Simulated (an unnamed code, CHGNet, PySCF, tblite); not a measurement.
How well does each level of theory give the cohesive energy of zinc-blende GaSb?

Reference value: 3.03 eV/atom (measured, zero-point energy (9/8 kB θD) added and atomic spin-orbit splittings removed, spin-orbit-averaged atoms; as tabulated in Paulus et al. (1996), arXiv:cond-mat/9605064).

| level (code) | value (eV/atom) | cell (Å³/atom) |
|---|---|---|
| GFN2-xTB (tblite) | 2.99 | 34.52 |
| CHGNet-r²SCAN | 3.30 | 28.70 |
| PBE (unnamed code) | 2.82 | 29.99 |
| r²SCAN0 (unnamed code) | 2.87 | 28.28 |
| MP2 (PySCF) | … | 28.85 |

Q: Fill in the missing entries.

A: 
- MP2 (PySCF), value (eV/atom): 3.26 ± 0.2

Errors against the reference: GFN2-xTB -0.04 eV/atom, CHGNet-r²SCAN +0.27 eV/atom, PBE -0.21 eV/atom, r²SCAN0 -0.16 eV/atom, MP2 +0.23 eV/atom.

Leaving aside GFN2-xTB (doubt noted below), CHGNet-r²SCAN (doubt noted below): Once the reference is moved by up to 0.03 eV/atom (a margin picked here for doubts on the reference and the settings) and values within 0.03 eV/atom count as equal, the nearest can be r²SCAN0 (-0.16 eV/atom) or MP2 (+0.23 eV/atom). No ranked level lands within 0.1 eV/atom.

Free atoms are spin-polarised, in the lowest state found; at levels without +SOC their spin–orbit coupling is left out.  A ± on a computed value is a rough bar: the spread of its extrapolation, a floor set from checks against published values, or a statistical error. Density-functional levels without +SOC have no spin–orbit coupling, which shifts binding energies of heavy elements. GFN2-xTB: the free atoms are run in the same model without spin. GFN2-xTB: the method was fitted mainly to molecules. GFN2-xTB: the run uses a supercell at the zone centre in place of a k mesh. CHGNet-r²SCAN: free atoms can lie outside what these potentials were trained on. Each level is taken at its own relaxed cell. K meshes differ between the levels. The unnamed code's density-functional and Hartree–Fock values are scalar-relativistic unless marked +SOC, with PAW data made under PBE.

Machine-learned potentials (CHGNet-r²SCAN) are trained on DFT data: a solid inside that data is no test of them.

Differences are worked out from the printed values.

The unnamed code is a first-principles code.
